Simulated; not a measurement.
# C3H4ClF: a spread of methods and bases

How do the results and run time of C3H4ClF respond when the settings are drawn wide?

Program: an electronic-structure code, Gaussian basis. Level of theory: the settings change from run to run. These are calculated values, not measurements.

### Step 1. The relaxed structure

An earlier PBE0-D4 in a triple-zeta def2 set relaxation fixed the geometry.

9 atoms, charge 0, spin multiplicity 1.

Atoms are counted from 1 here; the program's logs count them from 0.

Bond lengths: C1–C2 1.323 Å, C1–H6 1.083 Å, C1–H7 1.083 Å, C2–C3 1.485 Å, C2–H8 1.085 Å, C3–F4 1.355 Å, C3–Cl5 1.791 Å, C3–H9 1.092 Å. Angles: C2–C1–H6 121.4°, C2–C1–H7 120.8°, H6–C1–H7 117.7°, C1–C2–C3 123.6°, C1–C2–H8 121.8°, C3–C2–H8 114.6°, C2–C3–F4 112.0°, C2–C3–Cl5 109.9°, C2–C3–H9 112.6°, F4–C3–Cl5 108.7°, F4–C3–H9 108.2°, Cl5–C3–H9 105.2°.

### Step 2. B97M-V/ANO-RCC-VTZP

Set apart from the defaults: density fitting with def2-universal-jkfit, the search for lower states set to full.

File in.yaml:

```yaml
crystal:
  periodic: [false, false, false]
  atoms:
    - {symbol: C, position_ang: [0.203481, 0.490855, 1.313837]}
    - {symbol: C, position_ang: [-0.484782, -0.025217, 0.309168]}
    - {symbol: C, position_ang: [0.129959, -0.455284, -0.972897]}
    - {symbol: F, position_ang: [1.471554, -0.261972, -0.983433]}
    - {symbol: Cl, position_ang: [-0.593005, 0.460345, -2.332146]}
    - {symbol: H, position_ang: [1.274817, 0.635975, 1.248861]}
    - {symbol: H, position_ang: [-0.290237, 0.785109, 2.231497]}
    - {symbol: H, position_ang: [-1.558504, -0.169995, 0.367110]}
    - {symbol: H, position_ang: [-0.064783, -1.505915, -1.199198]}
basis:
  gaussian: {orbitals: ANO-RCC-VTZP, fitting: {mean_field: def2-universal-jkfit}}
hamiltonian: {xc: {name: B97M-V}}
scf: {lower_state_search: full}
```

The run is started by

```console
> dft run in.yaml --threads 2 --pin off --events-out ev --progress --plain --max-ram 4352MiB
```

Log:

```text
Functional definition: B97M-V
  name "B97M-V"
  cite "Mardirossian & Head-Gordon, J. Chem. Phys. 142, 074111 (2015) doi:10.1063/1.4907719"
  cite "Becke, J. Chem. Phys. 107, 8554 (1997) doi:10.1063/1.475007"
  cite "Vydrov & Van Voorhis, J. Chem. Phys. 133, 244103 (2010) doi:10.1063/1.3521275"
  # Of w^i u^j: cxij and so on, Table III.
  parameter cx00 = 1.000
  parameter cx01 = 1.308
  parameter cx02 = 1.901
  parameter cx10 = 0.416
  parameter cx11 = 3.070
  parameter css00 = 1.000
  parameter css02 = -1.855
  parameter css10 = -5.668
  parameter css32 = -20.497
  parameter css42 = -20.364
  parameter cos00 = 1.000
  parameter cos01 = 1.573
  parameter cos03 = -6.298
  parameter cos10 = 2.535
  parameter cos32 = -6.427
  parameter b = 6.0
  parameter c = 0.01
  gx(w, u) = cx00 + cx01*u + cx02*u^2 + (cx10 + cx11*u)*w
  gss(w, u) = css00 + css02*u^2 + css10*w + (css32*w^3 + css42*w^4)*u^2
  gos(w, u) = cos00 + cos01*u + cos03*u^3 + cos10*w + cos32*w^3*u^2
  exchange = spin_sum(e_x_unif_s*gx(b97_w, b97_u_x))
  correlation = spin_sum(e_c_pw_mod_same_spin*gss(b97_w, b97_u_same))
      + integral(e_c_pw_mod_opposite_spin*gos(b97_w_opposite, b97_u_opposite)) + vv10(b, c)
502 factors; integrals over basis functions are off by at most 5.2e-1 eV
mean field evaluation 1: about -18449.6856 eV, gradient 5.1e1 eV
mean field evaluation 2: about -18449.6947 eV, gradient 5.1e1 eV
mean field evaluation 4: about -18455.8932 eV, gradient 7.7e0 eV
mean field evaluation 8: about -18456.0467 eV, gradient 1.7e-1 eV
mean field evaluation 16: about -18456.0451 eV, gradient 1.2e-4 eV
mean field -18456.04511065 eV, -678.2471478598 hartree, gradient 7.0e-5 eV, S^2 0.000000; 0 other end points of the search recorded, 0 dependent functions left out
reference -18456.04519997 eV, -678.2471511421 hartree; 24, 24 occupied and 186, 186 virtual orbitals, 502 factors
Total energy: -18456.04519997 eV, -678.2471511421 hartree
Relativity: scalar
```

Run time: 13 s. Hardware: 2 threads of AMD EPYC 7B13, shared host.

### Step 3. BHLYP/6-31G

Options: D4 dispersion, relativity set to scalar, high accuracy.

Changes to in.yaml since step 2:

```diff
@@ -13,4 +13,5 @@
 basis:
-  gaussian: {orbitals: ANO-RCC-VTZP, fitting: {mean_field: def2-universal-jkfit}}
-hamiltonian: {xc: {name: B97M-V}}
-scf: {lower_state_search: full}
+  gaussian: {orbitals: 6-31G}
+hamiltonian: {xc: {name: BHLYP}, dispersion: d4, pseudopotentials: {relativity: scalar}}
+accuracy: high
+output: {forces: true}
```

Same command.

Log:

```text
Functional definition: BHLYP
  name "BHLYP"
  cite "Becke, J. Chem. Phys. 98, 1372 (1993) doi:10.1063/1.464304"
  cite "Becke, Phys. Rev. A 38, 3098 (1988) doi:10.1103/PhysRevA.38.3098"
  cite "Lee, Yang & Parr, Phys. Rev. B 37, 785 (1988) doi:10.1103/PhysRevB.37.785"
  parameter a = 0.5
  exchange = (1 - a)*b88_x + a*exact_x
  correlation = lyp_c
1429 factors; integrals over basis functions are off by at most 5.6e-9 eV
mean field evaluation 1: about -18443.8115 eV, gradient 3.1e1 eV
mean field evaluation 2: about -18444.5597 eV, gradient 2.8e1 eV
mean field evaluation 4: about -18446.1024 eV, gradient 1.4e0 eV
mean field evaluation 8: about -18446.5501 eV, gradient 3.5e-1 eV
mean field evaluation 16: about -18446.5505 eV, gradient 1.5e-5 eV
mean field -18446.55048914 eV, -677.8982269547 hartree, gradient 9.0e-8 eV, S^2 0.000000; 0 other end points of the search recorded, 0 dependent functions left out
the calculation of the forces begins
reference -18446.55051239 eV, -677.8982278092 hartree; 24, 24 occupied and 33, 33 virtual orbitals, 1429 factors
Total energy: -18446.75184360 eV, -677.9056265950 hartree
Relativity: scalar
Atom 0 at     0.203481     0.490855     1.313837 Å, force     0.161177     0.114460     0.197275 eV/Å
Atom 1 at    -0.484782    -0.025217     0.309168 Å, force    -0.249199    -0.119497     0.024244 eV/Å
Atom 2 at     0.129959    -0.455284    -0.972897 Å, force    -1.292916    -1.422799     1.057375 eV/Å
Atom 3 at     1.471554    -0.261972    -0.983433 Å, force     1.700350     0.303744     0.061701 eV/Å
Atom 4 at    -0.593005     0.460345    -2.332146 Å, force    -0.585883     0.809497    -1.257392 eV/Å
Atom 5 at     1.274817     0.635975     1.248861 Å, force    -0.276565    -0.023842     0.053851 eV/Å
Atom 6 at    -0.290237     0.785109     2.231497 Å, force     0.177111    -0.063534    -0.224107 eV/Å
Atom 7 at    -1.558504    -0.169995     0.367110 Å, force     0.297757     0.037812    -0.022676 eV/Å
Atom 8 at    -0.064783    -1.505915    -1.199198 Å, force     0.068169     0.364158     0.109730 eV/Å
Dipole moment:    -0.217879    -0.237864     0.436384 e Å
```

It took 3.6 s on 2 threads of AMD EPYC 7B13, shared host.

Largest force 2.194 eV/Å, dipole 2.61 D.

### Step 4. PBE/cc-pVDZ

This run has atoms shaken by 0.03 Å, D3(BJ) with three-body dispersion.

File in.yaml:

```yaml
crystal:
  periodic: [false, false, false]
  atoms:
    - {symbol: C, position_ang: [0.245317, 0.499114, 1.348117]}
    - {symbol: C, position_ang: [-0.490795, -0.053805, 0.300407]}
    - {symbol: C, position_ang: [0.112012, -0.451785, -1.025501]}
    - {symbol: F, position_ang: [1.511291, -0.273585, -0.968769]}
    - {symbol: Cl, position_ang: [-0.589570, 0.452969, -2.387127]}
    - {symbol: H, position_ang: [1.307886, 0.663863, 1.261186]}
    - {symbol: H, position_ang: [-0.321191, 0.827193, 2.246813]}
    - {symbol: H, position_ang: [-1.586472, -0.173811, 0.365899]}
    - {symbol: H, position_ang: [-0.019886, -1.523993, -1.181709]}
basis:
  gaussian: {orbitals: cc-pVDZ}
hamiltonian: {xc: {name: PBE}, dispersion: d3bjatm}
```

Same command.

Log:

```text
Functional definition: PBE
  name "PBE"
  cite "Perdew, Burke & Ernzerhof, Phys. Rev. Lett. 77, 3865 (1996) doi:10.1103/PhysRevLett.77.3865"
  parent pbe
  parameter kappa = 0.804
  parameter beta = 0.06672455060314922
  exchange = pbe_x(kappa = kappa, mu = beta*pi^2/3)
  correlation = pbe_c(beta = beta)
1172 factors; their error is unknown
mean field evaluation 1: about -18397.6920 eV, gradient 4.5e1 eV
mean field evaluation 2: about -18391.4345 eV, gradient 6.5e1 eV
mean field evaluation 4: about -18403.0387 eV, gradient 9.4e0 eV
mean field evaluation 8: about -18403.2632 eV, gradient 1.6e-1 eV
mean field evaluation 16: about -18403.2030 eV, gradient 3.2e-4 eV
mean field -18403.20302349 eV, -676.3052369743 hartree, gradient 3.9e-5 eV, S^2 0.000000; 0 other end points of the search recorded, 0 dependent functions left out
reference -18403.20305251 eV, -676.3052380408 hartree; 24, 24 occupied and 70, 70 virtual orbitals, 1172 factors
Total energy: -18403.38275075 eV, -676.3118418290 hartree
```

It took 1.1 s on 2 threads of AMD EPYC 7B13, shared host.

### Step 5. r2SCANh/def2-TZVPD

Options: atoms shaken by 0.03 Å, D3(BJ) dispersion.

File in.yaml:

```yaml
crystal:
  periodic: [false, false, false]
  atoms:
    - {symbol: C, position_ang: [0.125971, 0.506840, 1.280472]}
    - {symbol: C, position_ang: [-0.509755, -0.025516, 0.334397]}
    - {symbol: C, position_ang: [0.130688, -0.417558, -0.965552]}
    - {symbol: F, position_ang: [1.393747, -0.290636, -1.021583]}
    - {symbol: Cl, position_ang: [-0.610982, 0.472474, -2.324551]}
    - {symbol: H, position_ang: [1.251083, 0.616718, 1.240000]}
    - {symbol: H, position_ang: [-0.285759, 0.796005, 2.258455]}
    - {symbol: H, position_ang: [-1.513933, -0.116966, 0.359737]}
    - {symbol: H, position_ang: [-0.114621, -1.557986, -1.165309]}
basis:
  gaussian: {orbitals: def2-TZVPD}
hamiltonian: {xc: {name: r2SCANh}, dispersion: d3bj}
```

Same command.

Log:

```text
Warning: the engine holds no damping parameters fitted to this dispersion correction and functional, so the run takes those fitted to r2scanh beside the three-body term, which d3bj leaves out (hamiltonian.dispersion, under Limitations)
Functional definition: r2SCANh
  name "r2SCANh"
  cite "Bursch, Neugebauer, Ehlert & Grimme, J. Chem. Phys. 156, 134105 (2022) doi:10.1063/5.0086040"
  cite "Furness, Kaplan, Ning, Perdew & Sun, J. Phys. Chem. Lett. 11, 8208 (2020) doi:10.1021/acs.jpclett.0c02405"
  cite "Furness, Kaplan, Ning, Perdew & Sun, J. Phys. Chem. Lett. 11, 9248 (2020) doi:10.1021/acs.jpclett.0c03077"
  parent r2scan
  parameter a = 0.1
  parameter k0 = 0.174
  parameter k1 = 0.065
  parameter a1 = 4.9479
  exchange = (1 - a)*r2scan_x(k0 = k0, k1 = k1, a1 = a1) + a*exact_x
  correlation = r2scan_c
1203 factors; their error is unknown
mean field evaluation 1: about -18405.9654 eV, gradient 5.6e1 eV
mean field evaluation 2: about -18401.7362 eV, gradient 6.7e1 eV
mean field evaluation 4: about -18412.9275 eV, gradient 3.9e0 eV
mean field evaluation 8: about -18412.9646 eV, gradient 2.0e-1 eV
mean field evaluation 16: about -18412.9497 eV, gradient 6.6e-4 eV
mean field -18412.94970643 eV, -676.6634209657 hartree, gradient 7.3e-5 eV, S^2 0.000000; 0 other end points of the search recorded, 0 dependent functions left out
reference -18412.94972562 eV, -676.6634216708 hartree; 24, 24 occupied and 209, 209 virtual orbitals, 1203 factors
Total energy: -18413.00163909 eV, -676.6653294559 hartree
```

Wall time 6.5 s (2 threads of AMD EPYC 7B13, shared host).

[end of part 1 of 2]
